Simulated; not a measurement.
# BH₃Cl (doublet): SPW92, PBE, r2SCAN, PBE0 over a scan of the distance Cl1–H2 along a hydrogen transfer, cc-pVDZ, part 3 of 4

Gaussian basis; cc-pVDZ, all electrons in the functionals. The steps go on from the part before.

## Step 26: r2SCAN, 1.503 Å

The input, in.yaml:

```yaml
crystal:
  periodic: [false, false, false]
  atoms:
    - {symbol: Cl, position_ang: [-0.770613, 0.000000, 0.000000]}
    - {symbol: H, position_ang: [0.732387, 0.000000, 0.000000]}
    - {symbol: B, position_ang: [1.992387, 0.000000, 0.000000]}
    - {symbol: H, position_ang: [2.501460, 0.000000, 1.077008]}
    - {symbol: H, position_ang: [2.501460, 0.000000, -1.077008]}
basis:
  gaussian: {orbitals: cc-pVDZ}
magnetization: {spin_polarized: true, initial_magnetization: 1}
hamiltonian: {xc: {name: r2SCAN}}
output: {forces: true}
```

The run is started by

```console
$ dft run in.yaml --threads 1 --pin off --events-out ev --progress --plain --max-ram 2393MiB
```

Standard output:

```text
Functional definition: r2SCAN
  name "r2SCAN"
  cite "Furness, Kaplan, Ning, Perdew & Sun, J. Phys. Chem. Lett. 11, 8208 (2020) doi:10.1021/acs.jpclett.0c02405"
  cite "Furness, Kaplan, Ning, Perdew & Sun, J. Phys. Chem. Lett. 11, 9248 (2020) doi:10.1021/acs.jpclett.0c03077"
  parent r2scan
  parameter k0 = 0.174
  parameter k1 = 0.065
  parameter a1 = 4.9479
  exchange = r2scan_x(k0 = k0, k1 = k1, a1 = a1)
  correlation = r2scan_c
592 factors; their error is unknown
mean field evaluation 1: about -13242.9631 eV, gradient 8.3e0 eV
mean field evaluation 2: about -13243.1980 eV, gradient 6.9e0 eV
mean field evaluation 4: about -13243.5683 eV, gradient 5.5e-1 eV
mean field evaluation 8: about -13243.5368 eV, gradient 7.5e-2 eV
mean field evaluation 16: about -13243.5369 eV, gradient 2.3e-5 eV
mean field -13243.53685497 eV, -486.6910026283 hartree, gradient 2.3e-5 eV, S^2 0.754323; 0 other end points of the search recorded, 0 dependent functions left out
the calculation of the forces begins
reference -13243.53686328 eV, -486.6910029338 hartree; 13, 12 occupied and 34, 35 virtual orbitals, 592 factors
Total energy: -13243.53686328 eV, -486.6910029338 hartree
Atom 0 at    -0.770613     0.000000     0.000000 Å, force    -1.499523    -0.000000    -0.000000 eV/Å
Atom 1 at     0.732387     0.000000     0.000000 Å, force    -0.175290    -0.000000    -0.000000 eV/Å
Atom 2 at     1.992387     0.000000     0.000000 Å, force     1.471712    -0.000000     0.000000 eV/Å
Atom 3 at     2.501460     0.000000     1.077008 Å, force     0.101550     0.000000     0.179601 eV/Å
Atom 4 at     2.501460     0.000000    -1.077008 Å, force     0.101550     0.000000    -0.179601 eV/Å
Dipole moment:     0.543750     0.000000     0.000000 e Å
```

Run time: 3.3 s. Hardware: 1 thread of Arm Neoverse V1, shared host.

From the report: ⟨S²⟩ of the determinant 0.754 (pure doublet: 0.75).

From 1.279 Å: -6.8 kcal/mol.

## Step 27: r2SCAN, 1.548 Å

The input, in.yaml:

```yaml
crystal:
  periodic: [false, false, false]
  atoms:
    - {symbol: Cl, position_ang: [-0.771533, 0.000000, 0.000000]}
    - {symbol: H, position_ang: [0.776467, 0.000000, 0.000000]}
    - {symbol: B, position_ang: [1.991467, 0.000000, 0.000000]}
    - {symbol: H, position_ang: [2.500540, 0.000000, 1.077008]}
    - {symbol: H, position_ang: [2.500540, 0.000000, -1.077008]}
basis:
  gaussian: {orbitals: cc-pVDZ}
magnetization: {spin_polarized: true, initial_magnetization: 1}
hamiltonian: {xc: {name: r2SCAN}}
output: {forces: true}
```

Launched as before.

Standard output:

```text
Functional definition: r2SCAN
  name "r2SCAN"
  cite "Furness, Kaplan, Ning, Perdew & Sun, J. Phys. Chem. Lett. 11, 8208 (2020) doi:10.1021/acs.jpclett.0c02405"
  cite "Furness, Kaplan, Ning, Perdew & Sun, J. Phys. Chem. Lett. 11, 9248 (2020) doi:10.1021/acs.jpclett.0c03077"
  parent r2scan
  parameter k0 = 0.174
  parameter k1 = 0.065
  parameter a1 = 4.9479
  exchange = r2scan_x(k0 = k0, k1 = k1, a1 = a1)
  correlation = r2scan_c
592 factors; their error is unknown
mean field evaluation 1: about -13242.8835 eV, gradient 8.7e0 eV
mean field evaluation 2: about -13243.0598 eV, gradient 7.8e0 eV
mean field evaluation 4: about -13243.5439 eV, gradient 5.1e-1 eV
mean field evaluation 8: about -13243.5126 eV, gradient 7.2e-2 eV
mean field evaluation 16: about -13243.5126 eV, gradient 2.4e-5 eV
mean field -13243.51264030 eV, -486.6901127559 hartree, gradient 2.4e-5 eV, S^2 0.754180; 0 other end points of the search recorded, 0 dependent functions left out
the calculation of the forces begins
reference -13243.51264858 eV, -486.6901130602 hartree; 13, 12 occupied and 34, 35 virtual orbitals, 592 factors
Total energy: -13243.51264858 eV, -486.6901130602 hartree
Atom 0 at    -0.771533     0.000000     0.000000 Å, force    -1.297636    -0.000000     0.000000 eV/Å
Atom 1 at     0.776467     0.000000     0.000000 Å, force    -0.933350     0.000000     0.000000 eV/Å
Atom 2 at     1.991467     0.000000     0.000000 Å, force     1.977898    -0.000000     0.000000 eV/Å
Atom 3 at     2.500540     0.000000     1.077008 Å, force     0.126543     0.000000     0.167675 eV/Å
Atom 4 at     2.500540     0.000000    -1.077008 Å, force     0.126543     0.000000    -0.167675 eV/Å
Dipole moment:     0.531083     0.000000     0.000000 e Å
```

Run time: 3 s. Hardware: 1 thread of Arm Neoverse V1, shared host.

From the report: ⟨S²⟩ of the determinant 0.754 (pure doublet: 0.75).

From 1.279 Å: -6.2 kcal/mol.

## Step 28: r2SCAN, 1.593 Å

The input, in.yaml:

```yaml
crystal:
  periodic: [false, false, false]
  atoms:
    - {symbol: Cl, position_ang: [-0.772453, 0.000000, 0.000000]}
    - {symbol: H, position_ang: [0.820547, 0.000000, 0.000000]}
    - {symbol: B, position_ang: [1.990547, 0.000000, 0.000000]}
    - {symbol: H, position_ang: [2.499620, 0.000000, 1.077008]}
    - {symbol: H, position_ang: [2.499620, 0.000000, -1.077008]}
basis:
  gaussian: {orbitals: cc-pVDZ}
magnetization: {spin_polarized: true, initial_magnetization: 1}
hamiltonian: {xc: {name: r2SCAN}}
output: {forces: true}
```

The command is unchanged.

Standard output:

```text
Functional definition: r2SCAN
  name "r2SCAN"
  cite "Furness, Kaplan, Ning, Perdew & Sun, J. Phys. Chem. Lett. 11, 8208 (2020) doi:10.1021/acs.jpclett.0c02405"
  cite "Furness, Kaplan, Ning, Perdew & Sun, J. Phys. Chem. Lett. 11, 9248 (2020) doi:10.1021/acs.jpclett.0c03077"
  parent r2scan
  parameter k0 = 0.174
  parameter k1 = 0.065
  parameter a1 = 4.9479
  exchange = r2scan_x(k0 = k0, k1 = k1, a1 = a1)
  correlation = r2scan_c
592 factors; their error is unknown
mean field evaluation 1: about -13242.7468 eV, gradient 9.1e0 eV
mean field evaluation 2: about -13242.8462 eV, gradient 8.9e0 eV
mean field evaluation 4: about -13243.4807 eV, gradient 4.7e-1 eV
mean field evaluation 8: about -13243.4494 eV, gradient 6.9e-2 eV
mean field evaluation 16: about -13243.4494 eV, gradient 2.6e-5 eV
mean field -13243.44942018 eV, -486.6877894593 hartree, gradient 2.6e-5 eV, S^2 0.754025; 0 other end points of the search recorded, 0 dependent functions left out
the calculation of the forces begins
reference -13243.44942844 eV, -486.6877897626 hartree; 13, 12 occupied and 34, 35 virtual orbitals, 592 factors
Total energy: -13243.44942844 eV, -486.6877897626 hartree
Atom 0 at    -0.772453     0.000000     0.000000 Å, force    -1.133055    -0.000000     0.000000 eV/Å
Atom 1 at     0.820547     0.000000     0.000000 Å, force    -1.919300     0.000000    -0.000000 eV/Å
Atom 2 at     1.990547     0.000000     0.000000 Å, force     2.740170    -0.000000    -0.000000 eV/Å
Atom 3 at     2.499620     0.000000     1.077008 Å, force     0.156092    -0.000000     0.154978 eV/Å
Atom 4 at     2.499620     0.000000    -1.077008 Å, force     0.156092     0.000000    -0.154978 eV/Å
Dipole moment:     0.511403    -0.000000     0.000000 e Å
```

Run time: 3 s. Hardware: 1 thread of Arm Neoverse V1, shared host.

From the report: ⟨S²⟩ of the determinant 0.754 (pure doublet: 0.75).

From 1.279 Å: -4.7 kcal/mol.

## Step 29: PBE0, 1.189 Å

The input, in.yaml:

```yaml
crystal:
  periodic: [false, false, false]
  atoms:
    - {symbol: Cl, position_ang: [-0.764192, 0.000000, 0.000000]}
    - {symbol: H, position_ang: [0.424808, 0.000000, 0.000000]}
    - {symbol: B, position_ang: [1.998808, 0.000000, 0.000000]}
    - {symbol: H, position_ang: [2.507882, 0.000000, 1.077008]}
    - {symbol: H, position_ang: [2.507882, 0.000000, -1.077008]}
basis:
  gaussian: {orbitals: cc-pVDZ}
magnetization: {spin_polarized: true, initial_magnetization: 1}
hamiltonian: {xc: {name: PBE0}}
output: {orbitals: {seedname: orbitals}}
```

Same command.

Standard output, shortened:

```text
Functional definition: PBE0
  name "PBE0"
  cite "Adamo & Barone, J. Chem. Phys. 110, 6158 (1999) doi:10.1063/1.478522"
  cite "Perdew, Burke & Ernzerhof, Phys. Rev. Lett. 77, 3865 (1996) doi:10.1103/PhysRevLett.77.3865"
  parent pbe
[...]
456 factors; integrals over basis functions are off by at most 1.2e-3 eV
[...]
mean field -13238.97130314 eV, -486.5232216933 hartree, gradient 6.3e-5 eV, S^2 0.753005; 1 other end points of the search recorded, 0 dependent functions left out
reference -13238.97132425 eV, -486.5232224689 hartree; 13, 12 occupied and 34, 35 virtual orbitals, 456 factors
Total energy: -13238.97132425 eV, -486.5232224689 hartree
```

Run time: 1.8 s. Hardware: 1 thread of Arm Neoverse V1, shared host.

From the report: ⟨S²⟩ of the determinant 0.753 (pure doublet: 0.75).

Orbitals, density, ELF and potential are computed afterwards from the orbital file.

Frontier orbitals at PBE0/cc-pVDZ (alpha spin), with the share of their density that lies nearest to each atom:

| orbital | energy (eV) | lies on |
| --- | --- | --- |
| HOMO | -6.50 | B3 38 %; H2 24 %; Cl1 20 % |
| LUMO | -2.85 | B3 62 %; H4, H5 about 14 % each; H2 9 % |

ELF in a plane through or near 5 of the atoms.

Values, 10 rows by 14 columns:
```
0.00 0.00 0.00 0.00 0.00 0.00 0.00 0.00 0.00 0.00 0.00 0.00 0.00 0.00
0.00 0.00 0.00 0.00 0.00 0.00 0.00 0.00 0.01 0.01 0.00 0.00 0.00 0.00
0.00 0.00 0.02 0.17 0.21 0.02 0.01 0.22 0.97 0.97 0.51 0.01 0.00 0.00
0.00 0.02 0.27 0.73 0.76 0.16 0.03 0.63 1.00 1.00 0.93 0.08 0.00 0.00
0.00 0.08 0.51 0.87 0.68 0.71 0.42 0.76 0.94 0.97 0.65 0.06 0.00 0.00
0.00 0.09 0.55 0.54 0.70 0.92 0.76 0.54 0.49 0.64 0.27 0.05 0.00 0.00
0.00 0.05 0.38 0.84 0.85 0.33 0.10 0.69 1.00 1.00 0.90 0.08 0.00 0.00
0.00 0.00 0.09 0.41 0.46 0.06 0.01 0.42 0.99 0.99 0.79 0.03 0.00 0.00
0.00 0.00 0.00 0.01 0.01 0.00 0.00 0.03 0.43 0.40 0.06 0.00 0.00 0.00
0.00 0.00 0.00 0.00 0.00 0.00 0.00 0.00 0.00 0.00 0.00 0.00 0.00 0.00
```
The map spans 9.4 Å across and 7.4 Å up, centred on the molecule. Atoms in the plane (x, y in Å): Cl1 (-2.1, 0.0), H2 (-0.9, 0.0), B3 (0.7, 0.0), H4 (1.2, 1.1), H5 (1.2, -1.1).

On the surface of density 0.002 e/bohr³ the electrostatic potential runs from -0.70 V near Cl1 to 2.24 V near B3.

The spin density lies nearest to B3 41 %; H2 25 %; Cl1 17 %; H4, H5 about 8 % each.

## Step 30: PBE0, 1.279 Å

The input, in.yaml:

```yaml
crystal:
  periodic: [false, false, false]
  atoms:
    - {symbol: Cl, position_ang: [-0.766028, 0.000000, 0.000000]}
    - {symbol: H, position_ang: [0.512772, 0.000000, 0.000000]}
    - {symbol: B, position_ang: [1.996972, 0.000000, 0.000000]}
    - {symbol: H, position_ang: [2.506045, 0.000000, 1.077008]}
    - {symbol: H, position_ang: [2.506045, 0.000000, -1.077008]}
basis:
  gaussian: {orbitals: cc-pVDZ}
magnetization: {spin_polarized: true, initial_magnetization: 1}
hamiltonian: {xc: {name: PBE0}}
output: {orbitals: {seedname: orbitals}}
```

Same command.

Standard output, shortened:

```text
Functional definition: PBE0
  name "PBE0"
  cite "Adamo & Barone, J. Chem. Phys. 110, 6158 (1999) doi:10.1063/1.478522"
  cite "Perdew, Burke & Ernzerhof, Phys. Rev. Lett. 77, 3865 (1996) doi:10.1103/PhysRevLett.77.3865"
  parent pbe
[...]
457 factors; integrals over basis functions are off by at most 9.8e-4 eV
[...]
mean field -13239.37573847 eV, -486.5380844175 hartree, gradient 6.6e-5 eV, S^2 0.753700; 1 other end points of the search recorded, 0 dependent functions left out
reference -13239.37575948 eV, -486.5380851895 hartree; 13, 12 occupied and 34, 35 virtual orbitals, 457 factors
Total energy: -13239.37575948 eV, -486.5380851895 hartree
```

Run time: 1.5 s. Hardware: 1 thread of Arm Neoverse V1, shared host.

From the report: ⟨S²⟩ of the determinant 0.754 (pure doublet: 0.75).

## Step 31: PBE0, 1.324 Å

The input, in.yaml:

```yaml
crystal:
  periodic: [false, false, false]
  atoms:
    - {symbol: Cl, position_ang: [-0.766952, 0.000000, 0.000000]}
    - {symbol: H, position_ang: [0.557048, 0.000000, 0.000000]}
    - {symbol: B, position_ang: [1.996048, 0.000000, 0.000000]}
    - {symbol: H, position_ang: [2.505121, 0.000000, 1.077008]}
    - {symbol: H, position_ang: [2.505121, 0.000000, -1.077008]}
basis:
  gaussian: {orbitals: cc-pVDZ}
magnetization: {spin_polarized: true, initial_magnetization: 1}
hamiltonian: {xc: {name: PBE0}}
output: {forces: true, orbitals: {seedname: orbitals}}
```

The command is unchanged.

Standard output:

```text
Functional definition: PBE0
  name "PBE0"
  cite "Adamo & Barone, J. Chem. Phys. 110, 6158 (1999) doi:10.1063/1.478522"
  cite "Perdew, Burke & Ernzerhof, Phys. Rev. Lett. 77, 3865 (1996) doi:10.1103/PhysRevLett.77.3865"
  parent pbe
  parameter a = 0.25
  parameter kappa = 0.804
  parameter beta = 0.06672455060314922
  exchange = (1 - a)*pbe_x(kappa = kappa, mu = beta*pi^2/3) + a*exact_x
  correlation = pbe_c(beta = beta)
457 factors; integrals over basis functions are off by at most 9.7e-4 eV
mean field evaluation 1: about -13239.0725 eV, gradient 6.8e0 eV
mean field evaluation 2: about -13239.3361 eV, gradient 3.8e0 eV
mean field evaluation 4: about -13239.4098 eV, gradient 7.2e-1 eV
mean field evaluation 8: about -13239.4966 eV, gradient 2.7e-2 eV
mean field evaluation 16: about -13239.4966 eV, gradient 7.1e-5 eV
mean field -13239.49662662 eV, -486.5425269753 hartree, gradient 7.1e-5 eV, S^2 0.754043; 1 other end points of the search recorded, 0 dependent functions left out
the calculation of the forces begins
reference -13239.49664757 eV, -486.5425277449 hartree; 13, 12 occupied and 34, 35 virtual orbitals, 457 factors
Total energy: -13239.49664757 eV, -486.5425277449 hartree
Atom 0 at    -0.766952     0.000000     0.000000 Å, force    -3.344452     0.000000     0.000000 eV/Å
Atom 1 at     0.557048     0.000000     0.000000 Å, force     2.239362    -0.000000     0.000000 eV/Å
Atom 2 at     1.996048     0.000000     0.000000 Å, force     0.949412     0.000000    -0.000000 eV/Å
Atom 3 at     2.505121     0.000000     1.077008 Å, force     0.077839    -0.000000     0.238053 eV/Å
Atom 4 at     2.505121     0.000000    -1.077008 Å, force     0.077839    -0.000000    -0.238053 eV/Å
Dipole moment:     0.518367     0.000000    -0.000000 e Å
```

It took 1.8 s on 1 thread of Arm Neoverse V1, shared host.

From the report: ⟨S²⟩ of the determinant 0.754 (pure doublet: 0.75).

From 1.279 Å: -2.8 kcal/mol.

The fields below are evaluated on a grid from the run's orbitals.

Frontier orbitals at PBE0/cc-pVDZ (alpha spin), with the share of their density that lies nearest to each atom:

| orbital | energy (eV) | lies on |
| --- | --- | --- |
| HOMO-1 | -8.83 | Cl1 93 % |
| HOMO | -6.79 | Cl1 35 %; B3 32 %; H2 18 % |
| LUMO | -2.96 | B3 62 %; H4, H5 about 14 % each; H2 9 % |

ELF in a plane through or near 5 of the atoms.

Ten even steps from ' ' (0.00) to '@' (1.00):
```
                                                        
                                                        
                                                        
                              ..======..                
            ..::::          --%%@@@@@@%%--              
        ..::--====::        **@@@@@@@@@@##..            
        --++######++::    ..##@@@@@@@@@@@@::            
      ..==##%%%%%%**--....::##@@@@@@@@@@%%::            
      ::**%%%%****##**++++**####@@@@@@%%++..            
      ::**%%++++**++%%@@%%%%::**--++**==::              
      ::**%%++####++%%@@%%%%::##::++**--::              
      ::**%%%%****##**++++******%%@@@@%%++..            
      ..==##%%%%%%**--....::##@@@@@@@@@@%%::            
        --++######++::    ..##@@@@@@@@@@@@::            
        ..::--====::        **@@@@@@@@@@##..            
            ..::::..        --##@@@@@@##==              
                              ..==++==..                
                                                        
                                                        
                                                        
```
The map spans 9.5 Å across and 7.4 Å up, centred on the molecule. Atoms in the plane (x, y in Å): Cl1 (-2.1, 0.0), H2 (-0.8, 0.0), B3 (0.6, 0.0), H4 (1.1, 1.1), H5 (1.1, -1.1).

On the surface of density 0.002 e/bohr³ the electrostatic potential runs from -0.81 V near Cl1 to 2.38 V near B3.

The spin density lies nearest to B3 35 %; Cl1 33 %; H2 19 %; H4, H5 about 6 % each.

## Step 32: PBE0, 1.369 Å

The input, in.yaml:

```yaml
crystal:
  periodic: [false, false, false]
  atoms:
    - {symbol: Cl, position_ang: [-0.767873, 0.000000, 0.000000]}
    - {symbol: H, position_ang: [0.601127, 0.000000, 0.000000]}
    - {symbol: B, position_ang: [1.995127, 0.000000, 0.000000]}
    - {symbol: H, position_ang: [2.504200, 0.000000, 1.077008]}
    - {symbol: H, position_ang: [2.504201, 0.000000, -1.077008]}
basis:
  gaussian: {orbitals: cc-pVDZ}
magnetization: {spin_polarized: true, initial_magnetization: 1}
hamiltonian: {xc: {name: PBE0}}
output: {orbitals: {seedname: orbitals}}
```

The command is unchanged.

Standard output, shortened:

```text
Functional definition: PBE0
  name "PBE0"
  cite "Adamo & Barone, J. Chem. Phys. 110, 6158 (1999) doi:10.1063/1.478522"
  cite "Perdew, Burke & Ernzerhof, Phys. Rev. Lett. 77, 3865 (1996) doi:10.1103/PhysRevLett.77.3865"
  parent pbe
[...]
455 factors; integrals over basis functions are off by at most 1.3e-3 eV
[...]
mean field -13239.58138997 eV, -486.5456419709 hartree, gradient 7.7e-5 eV, S^2 0.754311; 0 other end points of the search recorded, 0 dependent functions left out
reference -13239.58141084 eV, -486.5456427377 hartree; 13, 12 occupied and 34, 35 virtual orbitals, 455 factors
Total energy: -13239.58141084 eV, -486.5456427377 hartree
```

Run time: 1.4 s. Hardware: 1 thread of Arm Neoverse V1, shared host.

From the report: ⟨S²⟩ of the determinant 0.754 (pure doublet: 0.75).

From 1.279 Å: -4.7 kcal/mol.

## Step 33: PBE0, 1.413 Å

The input, in.yaml:

```yaml
crystal:
  periodic: [false, false, false]
  atoms:
    - {symbol: Cl, position_ang: [-0.768772, 0.000000, 0.000000]}
    - {symbol: H, position_ang: [0.644228, 0.000000, 0.000000]}
    - {symbol: B, position_ang: [1.994228, 0.000000, 0.000000]}
    - {symbol: H, position_ang: [2.503301, 0.000000, 1.077008]}
    - {symbol: H, position_ang: [2.503301, 0.000000, -1.077008]}
basis:
  gaussian: {orbitals: cc-pVDZ}
magnetization: {spin_polarized: true, initial_magnetization: 1}
hamiltonian: {xc: {name: PBE0}}
output: {orbitals: {seedname: orbitals}}
```

Launched as before.

Standard output, shortened:

```text
Functional definition: PBE0
  name "PBE0"
  cite "Adamo & Barone, J. Chem. Phys. 110, 6158 (1999) doi:10.1063/1.478522"
  cite "Perdew, Burke & Ernzerhof, Phys. Rev. Lett. 77, 3865 (1996) doi:10.1103/PhysRevLett.77.3865"
  parent pbe
[...]
455 factors; integrals over basis functions are off by at most 1.2e-3 eV
[...]
mean field -13239.63757481 eV, -486.5477067256 hartree, gradient 8.3e-5 eV, S^2 0.754457; 0 other end points of the search recorded, 0 dependent functions left out
reference -13239.63759559 eV, -486.5477074891 hartree; 13, 12 occupied and 34, 35 virtual orbitals, 455 factors
Total energy: -13239.63759559 eV, -486.5477074891 hartree
```

Wall time 1.5 s (1 thread of Arm Neoverse V1, shared host).

From the report: ⟨S²⟩ of the determinant 0.754 (pure doublet: 0.75).

From 1.279 Å: -6.0 kcal/mol.

[end of part 3 of 4]
